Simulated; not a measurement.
## Ladder of methods for the magnetic moment of rock-salt GdN

Reference value: 6.88 μB (measured, low temperature, per rare-earth ion, low temperature; as tabulated in Natali et al. (2013), arXiv:1208.2410).

| level (code) | value (μB) | cell (Å³/atom) | difference (μB) |
|---|---|---|---|
| LDA | 6.83 | 14.54 | -0.05 |
| BLYP | 6.85 | 15.38 | -0.03 |
| PBE | 6.86 | 15.48 | -0.02 |
| PBEsol | 6.85 | 14.91 | -0.03 |
| RPBE | 6.87 | 15.38 | -0.01 |
| PBE-D3(BJ) | 6.86 | 15.05 | -0.02 |
| rVV10 | 6.86 | 15.70 | -0.02 |
| r²SCAN | 6.93 | 15.38 | +0.05 |
| B3LYP (VWN-RPA form) | 6.93 | 15.38 | +0.05 |
| PBE0 | 6.94 | 15.43 | +0.06 |
| r²SCAN0 | 6.97 | 15.38 | +0.09 |
| Hartree–Fock | 7.02 | 15.38 | +0.14 |

These differences don't rank the levels: the computed values count only the spin inside a sphere about Gd, while the measured moment is the whole crystal's per Gd ion. The spin on N (about -0.1 μB in PBE-D3(BJ)) and between the spheres can matter as much as the differences. Within 0.4 μB: LDA, BLYP, PBE, PBEsol, RPBE, PBE-D3(BJ), rVV10, r²SCAN, B3LYP (VWN-RPA form), PBE0, r²SCAN0, Hartree–Fock.

Computed moments are spin moments: for ferromagnetic elements the cell's total per atom, else within a sphere about the site; measured ones can hold an orbital part. Other magnetic orders were not compared. Spin-polarised runs: LDA (parallel moments), BLYP (parallel moments), PBE (parallel moments), PBEsol (parallel moments), RPBE (parallel moments), PBE-D3(BJ) (parallel moments), rVV10 (parallel moments), r²SCAN (parallel moments), B3LYP (VWN-RPA form) (parallel moments), PBE0 (parallel moments), r²SCAN0 (parallel moments), Hartree–Fock (parallel moments). LDA, BLYP, PBE, PBEsol, RPBE, PBE-D3(BJ), rVV10, r²SCAN: the 4f shell is treated without U or exact exchange, so its levels can be wrong. B3LYP (VWN-RPA form), PBE0, r²SCAN0, Hartree–Fock: the 4f shell is treated with exact exchange. At every level the moment near 7 μB fits a half-filled 4f shell. Values are at the level's own relaxed cell; BLYP at the measured cell; RPBE at the measured cell; B3LYP (VWN-RPA form) at the measured cell; r²SCAN0 at the measured cell; Hartree–Fock at the measured cell. Cutoffs and k meshes differ between the levels. The program's density-functional and Hartree–Fock values are scalar-relativistic unless marked +SOC, with PAW data made under PBE.

Differences are worked out from the printed values.

The program is a code for electronic structure.
